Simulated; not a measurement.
SrTiO3 (cubic perovskite): measured values beside static-lattice DFT from the program (plane waves, PAW), each functional on its own relaxed cell.

Basis and source of the measured values:
- a, V: 0 K or low temperature; 0 K; cubic phase extrapolated to 0 K; as given in D. I. Bilc, R. Orlando, R. Shaltaf et al., Physical Review B (2008), arXiv:0805.0753
- gap: indirect; static lattice; as given in Anna Miglio, Véronique Brousseau-Couture, Emile Godbout et al., npj Computational Materials (2020), arXiv:2011.12765
- ε∞: temperature not stated; as given in Aleksandr Pishtshev, Physica B Condensed Matter (2010), arXiv:1006.0353
- C11, C12, C44: room temperature; 273 K; as given in Carl M Frostenson, Erik Jedvik Granhed, Vivekanand Shukla et al., Electronic Structure (2021), arXiv:2109.07393

| quantity | measured | HSE06 | PBE | PBEsol | r²SCAN |
|---|---|---|---|---|---|
| a (Å) | 3.890 | 3.894 | 3.936 | (withheld) | 3.907 |
| V (Å³/atom) | 11.77 | 11.81 | 12.20 | (withheld) | 11.93 |
| gap (eV) | 3.59 | 3.36 | 1.84 | (withheld) | 2.26 |
| ε∞ | 5.20 | – | – | (withheld) | – |
| C11 (GPa) | 318 | – | – | (withheld) | – |
| C12 (GPa) | 103 | – | – | (withheld) | – |
| C44 (GPa) | 124 | – | – | (withheld) | – |

Fill in the missing entries.


- a (Å), PBEsol: 3.891
- V (Å³/atom), PBEsol: 11.78
- gap (eV), PBEsol: 1.85
- ε∞, PBEsol: 6.31
- C11 (GPa), PBEsol: 350
- C12 (GPa), PBEsol: 104
- C44 (GPa), PBEsol: 114

Errors where the measurement is reduced to the static lattice: gap: HSE06 -6.4 %, PBE -48.6 %, PBEsol -48.4 %, r²SCAN -36.9 %.

Where the basis is not the static lattice, differences also hold thermal and zero-point effects, which the calculations leave out.

All cells were relaxed under the symmetry of their starts (and spin orders); stability against distortions was not tested throughout. Rows with no word on spin ran without spin polarisation. Spin–orbit coupling is left out wherever it is not named.

Potentials: the later of the program's two PAW sets.

The program is a plane-wave DFT code.
